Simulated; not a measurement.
# SiH₂ (triplet): PBE, BLYP, r2SCAN, B97M-V, PBE0, B3LYP over vertical spin and charge gaps, def2-QZVPP

Aim: run SiH₂ (triplet) with these functionals over vertical spin and charge gaps, and hold them against the top wave-function level at the same points.

Method: def2-QZVPP, all electrons in the functionals; program: unnamed code, Gaussian basis.

Plan: PBE, BLYP, r2SCAN, B97M-V, PBE0, B3LYP, at charge 0, triplet; charge 0, singlet; charge 0, quintet; charge 1, doublet; charge 1, quartet.

2 further runs of the same task are left out: 2 set aside as unsound or not needed.

### Step 1. The system

The geometry is a PBE0/def2-TZVP stationary point (not a proven minimum).

3 atoms, charge 0, spin multiplicity 3.

Atoms are counted from 1 here; the program's logs count them from 0.

Bond lengths: Si1–H2 1.486 Å, Si1–H3 1.486 Å. Angles: H2–Si1–H3 118.7°.

No dispersion term is added; B97M-V holds VV10 nonlocal correlation. B3LYP takes the VWN-RPA correlation.

The geometry shown and the zero of energy belong to the point charge 0, triplet. The yardstick, UCCSD(T), and other wave-function levels (R restricted, U unrestricted, valence and pair active spaces) come from earlier runs.

### Step 2. PBE, charge 0, triplet

Contents of in.yaml:

```yaml
crystal:
  periodic: [false, false, false]
  atoms:
    - {symbol: Si, position_ang: [0.000000, -0.050740, 0.000000]}
    - {symbol: H, position_ang: [0.000000, 0.706913, -1.278374]}
    - {symbol: H, position_ang: [0.000000, 0.706912, 1.278374]}
basis:
  gaussian: {orbitals: "def2-QZVPP.json"}
magnetization: {spin_polarized: true, initial_magnetization: 2}
hamiltonian: {xc: {name: PBE}}
output: {orbitals: {seedname: orbitals}}
```

Launch:

```console
dft run in.yaml --threads 1 --pin off --events-out ev --progress --plain --max-ram 2393MiB
```

Output:

```text
Functional definition: PBE
  name "PBE"
  cite "Perdew, Burke & Ernzerhof, Phys. Rev. Lett. 77, 3865 (1996) doi:10.1103/PhysRevLett.77.3865"
  parent pbe
  parameter kappa = 0.804
  parameter beta = 0.06672455060314922
  exchange = pbe_x(kappa = kappa, mu = beta*pi^2/3)
  correlation = pbe_c(beta = beta)
485 factors; their error is unknown
mean field evaluation 1: about -7902.5391 eV, gradient 1.0e1 eV
mean field evaluation 2: about -7902.9488 eV, gradient 7.6e0 eV
mean field evaluation 4: about -7903.3656 eV, gradient 3.8e-1 eV
mean field evaluation 8: about -7903.3641 eV, gradient 2.6e-2 eV
mean field -7903.36410926 eV, -290.4432739226 hartree, gradient 2.6e-5 eV, S^2 2.003124; 0 other end points of the search recorded, 0 dependent functions left out
reference -7903.36415124 eV, -290.4432754655 hartree; 9, 7 occupied and 121, 123 virtual orbitals, 485 factors
Total energy: -7903.36415124 eV, -290.4432754655 hartree
```

Run time: 1.7 s. Hardware: 1 thread of Arm Neoverse V2, shared host.

From the report: ⟨S²⟩ of the determinant 2.003 (pure triplet: 2.00).

### Step 3. PBE, charge 0, singlet

in.yaml: that of step 2 with these lines changed.

```diff
@@ -8,3 +8,3 @@
   gaussian: {orbitals: "def2-QZVPP.json"}
-magnetization: {spin_polarized: true, initial_magnetization: 2}
+magnetization: {spin_polarized: true, initial_magnetization: 0}
 hamiltonian: {xc: {name: PBE}}
```

The command is unchanged.

Output, shortened:

```text
Functional definition: PBE
  name "PBE"
  cite "Perdew, Burke & Ernzerhof, Phys. Rev. Lett. 77, 3865 (1996) doi:10.1103/PhysRevLett.77.3865"
  parent pbe
[...]
485 factors; their error is unknown
[...]
mean field -7903.66710505 eV, -290.4544088125 hartree, gradient 4.3e-5 eV, S^2 0.455981; 8 other end points of the search recorded, 0 dependent functions left out
reference -7903.66714459 eV, -290.4544102655 hartree; 8, 8 occupied and 122, 122 virtual orbitals, 485 factors
Total energy: -7903.66714459 eV, -290.4544102655 hartree
```

Run time: 5.5 s. Hardware: 1 thread of Arm Neoverse V2, shared host.

From the report: ⟨S²⟩ of the determinant 0.456 (pure singlet: 0.00).

From charge 0, triplet: -7.0 kcal/mol.

### Step 4. PBE, charge 0, quintet

in.yaml: that of step 3 with these lines changed.

```diff
@@ -8,3 +8,3 @@
   gaussian: {orbitals: "def2-QZVPP.json"}
-magnetization: {spin_polarized: true, initial_magnetization: 0}
+magnetization: {spin_polarized: true, initial_magnetization: 4}
 hamiltonian: {xc: {name: PBE}}
```

Launched as before.

Output, shortened:

```text
Functional definition: PBE
  name "PBE"
  cite "Perdew, Burke & Ernzerhof, Phys. Rev. Lett. 77, 3865 (1996) doi:10.1103/PhysRevLett.77.3865"
  parent pbe
[...]
485 factors; their error is unknown
[...]
mean field -7895.72773720 eV, -290.1626424256 hartree, gradient 3.4e-6 eV, S^2 6.001557; 5 other end points of the search recorded, 0 dependent functions left out
reference -7895.72777569 eV, -290.1626438399 hartree; 10, 6 occupied and 120, 124 virtual orbitals, 485 factors
Total energy: -7895.72777569 eV, -290.1626438399 hartree
```

Wall time 3.5 s (1 thread of Arm Neoverse V2, shared host).

From the report: ⟨S²⟩ of the determinant 6.002 (pure quintet: 6.00).

From charge 0, triplet: +176.1 kcal/mol.

### Step 5. PBE, charge 1, doublet

in.yaml: that of step 4 with these lines changed.

```diff
@@ -8,3 +8,4 @@
   gaussian: {orbitals: "def2-QZVPP.json"}
-magnetization: {spin_polarized: true, initial_magnetization: 4}
+total_charge: 1
+magnetization: {spin_polarized: true, initial_magnetization: 1}
 hamiltonian: {xc: {name: PBE}}
```

Launched as before.

Output, shortened:

```text
Functional definition: PBE
  name "PBE"
  cite "Perdew, Burke & Ernzerhof, Phys. Rev. Lett. 77, 3865 (1996) doi:10.1103/PhysRevLett.77.3865"
  parent pbe
[...]
485 factors; their error is unknown
[...]
mean field -7895.12176722 eV, -290.1403734395 hartree, gradient 9.0e-6 eV, S^2 0.751739; 0 other end points of the search recorded, 0 dependent functions left out
reference -7895.12180711 eV, -290.1403749054 hartree; 8, 7 occupied and 122, 123 virtual orbitals, 485 factors
Total energy: -7895.12180711 eV, -290.1403749054 hartree
```

Run time: 1.6 s. Hardware: 1 thread of Arm Neoverse V2, shared host.

From the report: ⟨S²⟩ of the determinant 0.752 (pure doublet: 0.75).

From charge 0, triplet: +190.1 kcal/mol.

### Step 6. PBE, charge 1, quartet

in.yaml: that of step 5 with these lines changed.

```diff
@@ -9,3 +9,3 @@
 total_charge: 1
-magnetization: {spin_polarized: true, initial_magnetization: 1}
+magnetization: {spin_polarized: true, initial_magnetization: 3}
 hamiltonian: {xc: {name: PBE}}
```

Launched as before.

Output, shortened:

```text
Functional definition: PBE
  name "PBE"
  cite "Perdew, Burke & Ernzerhof, Phys. Rev. Lett. 77, 3865 (1996) doi:10.1103/PhysRevLett.77.3865"
  parent pbe
[...]
485 factors; their error is unknown
[...]
mean field -7890.73882898 eV, -289.9793034301 hartree, gradient 3.0e-5 eV, S^2 3.753143; 0 other end points of the search recorded, 0 dependent functions left out
reference -7890.73887533 eV, -289.9793051336 hartree; 9, 6 occupied and 121, 124 virtual orbitals, 485 factors
Total energy: -7890.73887533 eV, -289.9793051336 hartree
```

Run time: 1.7 s. Hardware: 1 thread of Arm Neoverse V2, shared host.

From the report: ⟨S²⟩ of the determinant 3.753 (pure quartet: 3.75).

From charge 0, triplet: +291.1 kcal/mol.

### Step 7. BLYP, charge 0, triplet

in.yaml: that of step 6 with these lines changed.

```diff
@@ -8,5 +8,3 @@
   gaussian: {orbitals: "def2-QZVPP.json"}
-total_charge: 1
-magnetization: {spin_polarized: true, initial_magnetization: 3}
-hamiltonian: {xc: {name: PBE}}
-output: {orbitals: {seedname: orbitals}}
+magnetization: {spin_polarized: true, initial_magnetization: 2}
+hamiltonian: {xc: {name: BLYP}}
```

The command is unchanged.

Output, shortened:

```text
Functional definition: BLYP
  name "BLYP"
  cite "Becke, Phys. Rev. A 38, 3098 (1988) doi:10.1103/PhysRevA.38.3098"
  cite "Lee, Yang & Parr, Phys. Rev. B 37, 785 (1988) doi:10.1103/PhysRevB.37.785"
[...]
485 factors; their error is unknown
[...]
mean field -7907.43765600 eV, -290.5929740041 hartree, gradient 3.7e-5 eV, S^2 2.001935; 0 other end points of the search recorded, 0 dependent functions left out
reference -7907.43793160 eV, -290.5929841322 hartree; 9, 7 occupied and 121, 123 virtual orbitals, 485 factors
Total energy: -7907.43793160 eV, -290.5929841322 hartree
```

It took 1.7 s on 1 thread of Arm Neoverse V2, shared host.

From the report: ⟨S²⟩ of the determinant 2.002 (pure triplet: 2.00).

### Step 8. BLYP, charge 0, singlet

in.yaml: that of step 7 with these lines changed.

```diff
@@ -8,3 +8,3 @@
   gaussian: {orbitals: "def2-QZVPP.json"}
-magnetization: {spin_polarized: true, initial_magnetization: 2}
+magnetization: {spin_polarized: true, initial_magnetization: 0}
 hamiltonian: {xc: {name: BLYP}}
```

Launched as before.

Output, shortened:

```text
Functional definition: BLYP
  name "BLYP"
  cite "Becke, Phys. Rev. A 38, 3098 (1988) doi:10.1103/PhysRevA.38.3098"
  cite "Lee, Yang & Parr, Phys. Rev. B 37, 785 (1988) doi:10.1103/PhysRevB.37.785"
[...]
485 factors; their error is unknown
[...]
mean field -7907.92515230 eV, -290.6108891629 hartree, gradient 1.3e-5 eV, S^2 0.308357; 8 other end points of the search recorded, 0 dependent functions left out
reference -7907.92542507 eV, -290.6108991871 hartree; 8, 8 occupied and 122, 122 virtual orbitals, 485 factors
Total energy: -7907.92542507 eV, -290.6108991871 hartree
```

Wall time 6.5 s (1 thread of Arm Neoverse V2, shared host).

From the report: ⟨S²⟩ of the determinant 0.308 (pure singlet: 0.00).

From charge 0, triplet: -11.2 kcal/mol.

### Step 9. BLYP, charge 0, quintet

in.yaml: that of step 8 with these lines changed.

```diff
@@ -8,3 +8,3 @@
   gaussian: {orbitals: "def2-QZVPP.json"}
-magnetization: {spin_polarized: true, initial_magnetization: 0}
+magnetization: {spin_polarized: true, initial_magnetization: 4}
 hamiltonian: {xc: {name: BLYP}}
```

Launched as before.

Output, shortened:

```text
Functional definition: BLYP
  name "BLYP"
  cite "Becke, Phys. Rev. A 38, 3098 (1988) doi:10.1103/PhysRevA.38.3098"
  cite "Lee, Yang & Parr, Phys. Rev. B 37, 785 (1988) doi:10.1103/PhysRevB.37.785"
[...]
485 factors; their error is unknown
[...]
mean field -7899.62181904 eV, -290.3057472938 hartree, gradient 3.6e-6 eV, S^2 6.001929; 5 other end points of the search recorded, 0 dependent functions left out
reference -7899.62207718 eV, -290.3057567802 hartree; 10, 6 occupied and 120, 124 virtual orbitals, 485 factors
Total energy: -7899.62207718 eV, -290.3057567802 hartree
```

Wall time 3.8 s (1 thread of Arm Neoverse V2, shared host).

From the report: ⟨S²⟩ of the determinant 6.002 (pure quintet: 6.00).

From charge 0, triplet: +180.2 kcal/mol.

### Step 10. BLYP, charge 1, doublet

in.yaml: that of step 9 with these lines changed.

```diff
@@ -8,3 +8,4 @@
   gaussian: {orbitals: "def2-QZVPP.json"}
-magnetization: {spin_polarized: true, initial_magnetization: 4}
+total_charge: 1
+magnetization: {spin_polarized: true, initial_magnetization: 1}
 hamiltonian: {xc: {name: BLYP}}
```

Launched as before.

Output, shortened:

```text
Functional definition: BLYP
  name "BLYP"
  cite "Becke, Phys. Rev. A 38, 3098 (1988) doi:10.1103/PhysRevA.38.3098"
  cite "Lee, Yang & Parr, Phys. Rev. B 37, 785 (1988) doi:10.1103/PhysRevB.37.785"
[...]
485 factors; their error is unknown
[...]
mean field -7899.46897832 eV, -290.3001305010 hartree, gradient 8.0e-6 eV, S^2 0.751658; 0 other end points of the search recorded, 0 dependent functions left out
reference -7899.46924187 eV, -290.3001401861 hartree; 8, 7 occupied and 122, 123 virtual orbitals, 485 factors
Total energy: -7899.46924187 eV, -290.3001401861 hartree
```

It took 1.8 s on 1 thread of Arm Neoverse V2, shared host.

From the report: ⟨S²⟩ of the determinant 0.752 (pure doublet: 0.75).

From charge 0, triplet: +183.8 kcal/mol.

### Step 11. BLYP, charge 1, quartet

in.yaml: that of step 10 with these lines changed.

```diff
@@ -9,3 +9,3 @@
 total_charge: 1
-magnetization: {spin_polarized: true, initial_magnetization: 1}
+magnetization: {spin_polarized: true, initial_magnetization: 3}
 hamiltonian: {xc: {name: BLYP}}
```

The command is unchanged.

Output, shortened:

```text
Functional definition: BLYP
  name "BLYP"
  cite "Becke, Phys. Rev. A 38, 3098 (1988) doi:10.1103/PhysRevA.38.3098"
  cite "Lee, Yang & Parr, Phys. Rev. B 37, 785 (1988) doi:10.1103/PhysRevB.37.785"
[...]
485 factors; their error is unknown
[...]
mean field -7894.87893720 eV, -290.1314496009 hartree, gradient 2.2e-5 eV, S^2 3.753454; 0 other end points of the search recorded, 0 dependent functions left out
reference -7894.87920235 eV, -290.1314593452 hartree; 9, 6 occupied and 121, 124 virtual orbitals, 485 factors
Total energy: -7894.87920235 eV, -290.1314593452 hartree
```

Run time: 1.9 s. Hardware: 1 thread of Arm Neoverse V2, shared host.

From the report: ⟨S²⟩ of the determinant 3.753 (pure quartet: 3.75).

From charge 0, triplet: +289.6 kcal/mol.

### Step 12. r2SCAN, charge 0, triplet

in.yaml: that of step 11 with these lines changed.

```diff
@@ -8,4 +8,3 @@
   gaussian: {orbitals: "def2-QZVPP.json"}
-total_charge: 1
-magnetization: {spin_polarized: true, initial_magnetization: 3}
-hamiltonian: {xc: {name: BLYP}}
+magnetization: {spin_polarized: true, initial_magnetization: 2}
+hamiltonian: {xc: {name: r2SCAN}}
```

Launched as before.

Output, shortened:

```text
Functional definition: r2SCAN
  name "r2SCAN"
  cite "Furness, Kaplan, Ning, Perdew & Sun, J. Phys. Chem. Lett. 11, 8208 (2020) doi:10.1021/acs.jpclett.0c02405"
  cite "Furness, Kaplan, Ning, Perdew & Sun, J. Phys. Chem. Lett. 11, 9248 (2020) doi:10.1021/acs.jpclett.0c03077"
  parent r2scan
[...]
485 factors; their error is unknown
[...]
mean field -7906.85575392 eV, -290.5715894971 hartree, gradient 8.5e-5 eV, S^2 2.005995; 0 other end points of the search recorded, 0 dependent functions left out
reference -7906.85577086 eV, -290.5715901199 hartree; 9, 7 occupied and 121, 123 virtual orbitals, 485 factors
Total energy: -7906.85577086 eV, -290.5715901199 hartree
```

Run time: 3.4 s. Hardware: 1 thread of Arm Neoverse V2, shared host.

From the report: ⟨S²⟩ of the determinant 2.006 (pure triplet: 2.00).

### Step 13. r2SCAN, charge 0, singlet

in.yaml: that of step 12 with these lines changed.

```diff
@@ -8,3 +8,3 @@
   gaussian: {orbitals: "def2-QZVPP.json"}
-magnetization: {spin_polarized: true, initial_magnetization: 2}
+magnetization: {spin_polarized: true, initial_magnetization: 0}
 hamiltonian: {xc: {name: r2SCAN}}
```

Same command.

Output, shortened:

```text
Functional definition: r2SCAN
  name "r2SCAN"
  cite "Furness, Kaplan, Ning, Perdew & Sun, J. Phys. Chem. Lett. 11, 8208 (2020) doi:10.1021/acs.jpclett.0c02405"
  cite "Furness, Kaplan, Ning, Perdew & Sun, J. Phys. Chem. Lett. 11, 9248 (2020) doi:10.1021/acs.jpclett.0c03077"
  parent r2scan
[...]
485 factors; their error is unknown
[...]
mean field -7907.06726409 eV, -290.5793623525 hartree, gradient 1.7e-5 eV, S^2 0.634218; 5 other end points of the search recorded, 0 dependent functions left out
reference -7907.06728102 eV, -290.5793629747 hartree; 8, 8 occupied and 122, 122 virtual orbitals, 485 factors
Total energy: -7907.06728102 eV, -290.5793629747 hartree
```

It took 12 s on 1 thread of Arm Neoverse V2, shared host.

From the report: ⟨S²⟩ of the determinant 0.634 (pure singlet: 0.00). The determinant is far from a pure spin state, so its energy mixes those of several spin states (harmless only where they are near-degenerate, as at dissociation).

From charge 0, triplet: -4.9 kcal/mol.

### Step 14. r2SCAN, charge 0, quintet

in.yaml: that of step 13 with these lines changed.

```diff
@@ -8,3 +8,3 @@
   gaussian: {orbitals: "def2-QZVPP.json"}
-magnetization: {spin_polarized: true, initial_magnetization: 0}
+magnetization: {spin_polarized: true, initial_magnetization: 4}
 hamiltonian: {xc: {name: r2SCAN}}
```

Same command.

Output, shortened:

```text
Functional definition: r2SCAN
  name "r2SCAN"
  cite "Furness, Kaplan, Ning, Perdew & Sun, J. Phys. Chem. Lett. 11, 8208 (2020) doi:10.1021/acs.jpclett.0c02405"
  cite "Furness, Kaplan, Ning, Perdew & Sun, J. Phys. Chem. Lett. 11, 9248 (2020) doi:10.1021/acs.jpclett.0c03077"
  parent r2scan
[...]
485 factors; their error is unknown
[...]
mean field -7899.10027566 eV, -290.2865809281 hartree, gradient 4.3e-6 eV, S^2 6.002912; 4 other end points of the search recorded, 0 dependent functions left out
reference -7899.10029176 eV, -290.2865815196 hartree; 10, 6 occupied and 120, 124 virtual orbitals, 485 factors
Total energy: -7899.10029176 eV, -290.2865815196 hartree
```

Run time: 8.5 s. Hardware: 1 thread of Arm Neoverse V2, shared host.

From the report: ⟨S²⟩ of the determinant 6.003 (pure quintet: 6.00).

From charge 0, triplet: +178.8 kcal/mol.

### Step 15. r2SCAN, charge 1, doublet

in.yaml: that of step 14 with these lines changed.

```diff
@@ -8,3 +8,4 @@
   gaussian: {orbitals: "def2-QZVPP.json"}
-magnetization: {spin_polarized: true, initial_magnetization: 4}
+total_charge: 1
+magnetization: {spin_polarized: true, initial_magnetization: 1}
 hamiltonian: {xc: {name: r2SCAN}}
```

Launched as before.

Output, shortened:

```text
Functional definition: r2SCAN
  name "r2SCAN"
  cite "Furness, Kaplan, Ning, Perdew & Sun, J. Phys. Chem. Lett. 11, 8208 (2020) doi:10.1021/acs.jpclett.0c02405"
  cite "Furness, Kaplan, Ning, Perdew & Sun, J. Phys. Chem. Lett. 11, 9248 (2020) doi:10.1021/acs.jpclett.0c03077"
  parent r2scan
[...]
485 factors; their error is unknown
[...]
mean field -7898.47378360 eV, -290.2635577695 hartree, gradient 3.6e-5 eV, S^2 0.753664; 0 other end points of the search recorded, 0 dependent functions left out
reference -7898.47379752 eV, -290.2635582809 hartree; 8, 7 occupied and 122, 123 virtual orbitals, 485 factors
Total energy: -7898.47379752 eV, -290.2635582809 hartree
```

Wall time 3.2 s (1 thread of Arm Neoverse V2, shared host).

From the report: ⟨S²⟩ of the determinant 0.754 (pure doublet: 0.75).

From charge 0, triplet: +193.3 kcal/mol.

### Step 16. r2SCAN, charge 1, quartet

in.yaml: that of step 15 with these lines changed.

```diff
@@ -9,3 +9,3 @@
 total_charge: 1
-magnetization: {spin_polarized: true, initial_magnetization: 1}
+magnetization: {spin_polarized: true, initial_magnetization: 3}
 hamiltonian: {xc: {name: r2SCAN}}
```

The command is unchanged.

Output, shortened:

```text
Functional definition: r2SCAN
  name "r2SCAN"
  cite "Furness, Kaplan, Ning, Perdew & Sun, J. Phys. Chem. Lett. 11, 8208 (2020) doi:10.1021/acs.jpclett.0c02405"
  cite "Furness, Kaplan, Ning, Perdew & Sun, J. Phys. Chem. Lett. 11, 9248 (2020) doi:10.1021/acs.jpclett.0c03077"
  parent r2scan
[...]
485 factors; their error is unknown
[...]
mean field -7894.16638438 eV, -290.1052637679 hartree, gradient 1.1e-5 eV, S^2 3.757342; 0 other end points of the search recorded, 0 dependent functions left out
reference -7894.16640104 eV, -290.1052643799 hartree; 9, 6 occupied and 121, 124 virtual orbitals, 485 factors
Total energy: -7894.16640104 eV, -290.1052643799 hartree
```

It took 3.1 s on 1 thread of Arm Neoverse V2, shared host.

From the report: ⟨S²⟩ of the determinant 3.757 (pure quartet: 3.75).

From charge 0, triplet: +292.6 kcal/mol.

### Step 17. B97M-V, charge 0, triplet

in.yaml: that of step 16 with these lines changed.

```diff
@@ -8,4 +8,3 @@
   gaussian: {orbitals: "def2-QZVPP.json"}
-total_charge: 1
-magnetization: {spin_polarized: true, initial_magnetization: 3}
-hamiltonian: {xc: {name: r2SCAN}}
+magnetization: {spin_polarized: true, initial_magnetization: 2}
+hamiltonian: {xc: {name: B97M-V}}
```

Same command.

Output, shortened:

```text
Functional definition: B97M-V
  name "B97M-V"
  cite "Mardirossian & Head-Gordon, J. Chem. Phys. 142, 074111 (2015) doi:10.1063/1.4907719"
  cite "Becke, J. Chem. Phys. 107, 8554 (1997) doi:10.1063/1.475007"
  cite "Vydrov & Van Voorhis, J. Chem. Phys. 133, 244103 (2010) doi:10.1063/1.3521275"
  # Of w^i u^j: cxij and so on, Table III.
[...]
  gx(w, u) = cx00 + cx01*u + cx02*u^2 + (cx10 + cx11*u)*w
[...]
  gos(w, u) = cos00 + cos01*u + cos03*u^3 + cos10*w + cos32*w^3*u^2
[...]
      + integral(e_c_pw_mod_opposite_spin*gos(b97_w_opposite, b97_u_opposite)) + vv10(b, c)
485 factors; their error is unknown
[...]
mean field -7905.42928340 eV, -290.5191676726 hartree, gradient 1.1e-5 eV, S^2 2.004276; 0 other end points of the search recorded, 0 dependent functions left out
reference -7905.42934271 eV, -290.5191698522 hartree; 9, 7 occupied and 121, 123 virtual orbitals, 485 factors
Total energy: -7905.42934271 eV, -290.5191698522 hartree
```

Wall time 6.5 s (1 thread of Arm Neoverse V2, shared host).

From the report: ⟨S²⟩ of the determinant 2.004 (pure triplet: 2.00).

### Step 18. B97M-V, charge 0, singlet

in.yaml: that of step 17 with these lines changed.

```diff
@@ -8,3 +8,3 @@
   gaussian: {orbitals: "def2-QZVPP.json"}
-magnetization: {spin_polarized: true, initial_magnetization: 2}
+magnetization: {spin_polarized: true, initial_magnetization: 0}
 hamiltonian: {xc: {name: B97M-V}}
```

Launched as before.

Output, shortened:

```text
Functional definition: B97M-V
  name "B97M-V"
  cite "Mardirossian & Head-Gordon, J. Chem. Phys. 142, 074111 (2015) doi:10.1063/1.4907719"
  cite "Becke, J. Chem. Phys. 107, 8554 (1997) doi:10.1063/1.475007"
  cite "Vydrov & Van Voorhis, J. Chem. Phys. 133, 244103 (2010) doi:10.1063/1.3521275"
  # Of w^i u^j: cxij and so on, Table III.
[...]
  gx(w, u) = cx00 + cx01*u + cx02*u^2 + (cx10 + cx11*u)*w
[...]
  gos(w, u) = cos00 + cos01*u + cos03*u^3 + cos10*w + cos32*w^3*u^2
[...]
      + integral(e_c_pw_mod_opposite_spin*gos(b97_w_opposite, b97_u_opposite)) + vv10(b, c)
485 factors; their error is unknown
[...]
mean field -7905.86218691 eV, -290.5350765830 hartree, gradient 1.6e-5 eV, S^2 0.220229; 7 other end points of the search recorded, 0 dependent functions left out
reference -7905.86224266 eV, -290.5350786319 hartree; 8, 8 occupied and 122, 122 virtual orbitals, 485 factors
Total energy: -7905.86224266 eV, -290.5350786319 hartree
```

Run time: 20 s. Hardware: 1 thread of Arm Neoverse V2, shared host.

From the report: ⟨S²⟩ of the determinant 0.220 (pure singlet: 0.00).

From charge 0, triplet: -10.0 kcal/mol.

(Part 1 of 2 ends here.)
